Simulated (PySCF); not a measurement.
# CH2F2 (difluoromethane) at r2SCAN/aug-cc-pVDZ

Aim: the vertical electron affinity of CH2F2 (difluoromethane) at r2SCAN/aug-cc-pVDZ, from 2 runs. The job is set up through a Python script.

The results are computed with PySCF 2.14.0.

4 further runs of the same task are left out: 4 set aside as unsound or not needed. Runs told in other sessions of the task aren't counted.

**Measured values to compare with.**

NIST CCCBDB quotes, for the gas: dipole moment 1.97 D.

The runs below are set against these values where they give the same quantity.

### 1 The molecule

CH2F2 has 5 atoms, charge 0, and is taken as a singlet. SMILES: `FCF`. The shape is that of a PBE0-D4/def2-TZVP optimisation.

Bond lengths: F1–C2 1.351 Å, C2–F3 1.351 Å, C2–H4 1.093 Å, C2–H5 1.094 Å. Angles: F1–C2–F3 108.6°, F1–C2–H4 108.8°, F1–C2–H5 108.8°, F3–C2–H4 108.8°, F3–C2–H5 108.8°, H4–C2–H5 113.0°.

### 2 The energy at r2SCAN/aug-cc-pVDZ

Contents of calc.py:

```python
from pyscf import gto, dft

mol = gto.M(
    atom='''
F     -2.028243     0.361316     1.319596
C      0.019086    -0.031936    -0.155524
F      2.060746    -0.338639     1.347753
H     -0.269664    -1.762926    -1.246274
H      0.312372     1.633101    -1.343784
''',
    max_memory=1860,
    basis='aug-cc-pvdz',
    unit='bohr',
    verbose=4,
)

calc0 = dft.RKS(mol, xc='r2scan')
calc0.grids.level = 5
calc0.conv_tol = 1e-10
calc0.kernel()
if not calc0.converged:
    calc0 = calc0.newton().run(calc0.mo_coeff, calc0.mo_occ)

e_final = calc0.e_tot
print(f'total energy: {e_final:.8f} hartree')
```

Started as:

```bash
$ OMP_NUM_THREADS=1 python calc.py
```

The log of the run:

```text
PySCF version 2.14.0

[INPUT] num. atoms = 5
[INPUT] num. electrons = 26
[INPUT] charge = 0
[INPUT] spin (= nelec alpha-beta = 2S) = 0
[INPUT] symmetry False subgroup None
[INPUT] Mole.unit = bohr
[INPUT] Symbol           X                Y                Z      unit          X                Y                Z       unit  Magmom
[INPUT]  1 F     -1.073299973808   0.191200193141   0.698300130821 AA   -2.028243000000   0.361316000000   1.319596000000 Bohr   0.0
[INPUT]  2 C      0.010099876248  -0.016899803408  -0.082299756551 AA    0.019086000000  -0.031936000000  -0.155524000000 Bohr   0.0
[INPUT]  3 F      1.090499820695  -0.179200041529   0.713200173549 AA    2.060746000000  -0.338639000000   1.347753000000 Bohr   0.0
[INPUT]  4 H     -0.142700043406  -0.932900263738  -0.659499799362 AA   -0.269664000000  -1.762926000000  -1.246274000000 Bohr   0.0
[INPUT]  5 H      0.165300143730   0.864199832331  -0.711099869199 AA    0.312372000000   1.633101000000  -1.343784000000 Bohr   0.0

nuclear repulsion = 77.4682153341307
number of shells = 34
number of NR pGTOs = 127
number of NR cGTOs = 87
basis = aug-cc-pvdz
ecp = {}

******** <class 'pyscf.dft.rks.RKS'> ********
method = RKS
initial guess = minao
damping factor = 0
level_shift factor = 0
DIIS = <class 'pyscf.scf.diis.CDIIS'>
diis_start_cycle = 1
diis_space = 8
diis_damp = 0
SCF conv_tol = 1e-10
SCF conv_tol_grad = None
SCF max_cycles = 50
direct_scf = True
direct_scf_tol = 1e-13
XC library pyscf.dft.libxc version 7.0.0
    S. Lehtola, C. Steigemann, M. J.T. Oliveira, and M. A.L. Marques.,  SoftwareX 7, 1–5 (2018)
XC functionals = r2scan
    J. W. Furness, A. D. Kaplan, J. Ning, J. P. Perdew, and J. Sun.,  J. Phys. Chem. Lett. 11, 8208-8215 (2020)
    J. W. Furness, A. D. Kaplan, J. Ning, J. P. Perdew, and J. Sun.,  J. Phys. Chem. Lett. 11, 9248-9248 (2020)
    J. W. Furness, A. D. Kaplan, J. Ning, J. P. Perdew, and J. Sun.,  J. Phys. Chem. Lett. 11, 8208-8215 (2020)
    J. W. Furness, A. D. Kaplan, J. Ning, J. P. Perdew, and J. Sun.,  J. Phys. Chem. Lett. 11, 9248-9248 (2020)
radial grids:
    Treutler-Ahlrichs [JCP 102, 346 (1995); DOI:10.1063/1.469408] (M4) radial grids

becke partition: Becke, JCP 88, 2547 (1988); DOI:10.1063/1.454033
pruning grids: <function nwchem_prune>
grids dens level: 5
symmetrized grids: False
atomic radii adjust function: <function treutler_atomic_radii_adjust>
small_rho_cutoff = 0
Set gradient conv threshold to 1e-05
Initial guess from minao.
tot grids = 177816
init E= -239.131320135081
  HOMO = -0.357494788260742  LUMO = 0.00461978335426227  gap/eV = 9.85364
cycle= 1 E= -238.861259970806  delta_E= 0.27  |g|= 0.545  |ddm|=  2.4
  HOMO = -0.264576815069257  LUMO = 0.00567536239165278  gap/eV = 7.35394
cycle= 2 E= -238.766413503295  delta_E= 0.0948  |g|= 0.941  |ddm|= 0.772
  HOMO = -0.311575466117102  LUMO = 0.0109262225716371  gap/eV = 8.77572
cycle= 3 E= -238.908303339572  delta_E= -0.142  |g|= 0.031  |ddm|= 0.511
  HOMO = -0.312781115163703  LUMO = 0.01014751701977  gap/eV = 8.78734
cycle= 4 E= -238.908482959737  delta_E= -0.00018  |g|= 0.00467  |ddm|= 0.0258
  HOMO = -0.312446695150434  LUMO = 0.0102473499103395  gap/eV = 8.78095
cycle= 5 E= -238.908487340614  delta_E= -4.38e-06  |g|= 0.00122  |ddm|= 0.00554
  HOMO = -0.312627519225264  LUMO = 0.0102206134940461  gap/eV = 8.78515
cycle= 6 E= -238.908487641523  delta_E= -3.01e-07  |g|= 0.000251  |ddm|= 0.00117
  HOMO = -0.312595686969662  LUMO = 0.0102303925092349  gap/eV = 8.78455
cycle= 7 E= -238.90848765516  delta_E= -1.36e-08  |g|= 4.21e-05  |ddm|= 0.000255
  HOMO = -0.312600946718038  LUMO = 0.0102309726198975  gap/eV = 8.78470
cycle= 8 E= -238.908487655501  delta_E= -3.41e-10  |g|= 6.49e-06  |ddm|= 5.34e-05
  HOMO = -0.312601482666894  LUMO = 0.0102309134455814  gap/eV = 8.78472
cycle= 9 E= -238.908487655504  delta_E= -3.47e-12  |g|= 5.69e-06  |ddm|= 9.26e-06
  HOMO = -0.312601550340548  LUMO = 0.0102309432875538  gap/eV = 8.78472
Extra cycle  E= -238.908487655491  delta_E= 1.37e-11  |g|= 1.06e-05  |ddm|= 9.1e-06
converged SCF energy = -238.908487655491
total energy: -238.90848766 hartree
```

Run time: 6.9 s. Hardware: 1 thread of AMD EPYC 9R45 (Zen 5), shared host; peak memory 0.47 GiB.

### 3 The doublet anion

Contents of input.xyz:

```xyz
5

F     -1.073300     0.191200     0.698300
C      0.010100    -0.016900    -0.082300
F      1.090500    -0.179200     0.713200
H     -0.142700    -0.932900    -0.659500
H      0.165300     0.864200    -0.711100
```

Contents of calc.py:

```python
from pyscf import gto, dft

mol = gto.M(
    atom='input.xyz',
    verbose=3,
    charge=-1,
    spin=1,
    max_memory=1860,
    basis='aug-cc-pvdz',
)

mf = dft.UKS(mol)
mf.xc = 'r2scan'
mf.conv_tol = 1e-10
mf.grids.level = 5
mf.kernel()
if not mf.converged:
    mf = mf.newton().run(mf.mo_coeff, mf.mo_occ)

e_final = mf.e_tot
print(f'total energy: {e_final:.8f} hartree')
```

Started as:

```bash
$ OMP_NUM_THREADS=1 python calc.py
```

The log of the run:

```text
converged SCF energy = -238.883813412173  <S^2> = 0.75010686  2S+1 = 2.0001069
total energy: -238.88381341 hartree
```

Wall time 15 s (1 thread of AMD EPYC 9R45 (Zen 5), shared host); peak memory 0.49 GiB.

### 4 What came out

At r2SCAN/aug-cc-pVDZ:

| quantity | value |
| --- | --- |
| singlet CH2F2: total energy | -238.90849 Eh |
| singlet CH2F2: dipole moment | 1.84 D |
| singlet CH2F2: HOMO energy | -8.51 eV |
| singlet CH2F2: LUMO energy | 0.28 eV |
| singlet CH2F2: HOMO–LUMO gap | 8.78 eV |
| doublet anion: total energy | -238.88381 Eh |
| doublet anion: HOMO energy (highest over α and β) | 1.90 eV |
| doublet anion: LUMO energy (lowest over α and β) | 2.36 eV |
| doublet anion: ⟨S²⟩ | 0.750 |
| vertical electron affinity (to the doublet anion) | -0.671 eV |

**Reading.** The anion lies 0.67 eV (64.8 kJ/mol) above the neutral: the electron isn't bound at this level, and such a value depends on the basis. Mulliken charges (singlet CH2F2) run from -0.39 on F3 to +1.20 on C2; in a basis this large or diffuse they mean little. At r2SCAN/aug-cc-pVDZ: The measured dipole moment is 1.97 D (NIST CCCBDB); the computed value is 0.13 D (6 %) too low. The HOMO (doublet anion) lies at positive energy, 1.90 eV, from the functional's self-interaction, a short basis or an electron that isn't bound; only total energies against the neutral tell.
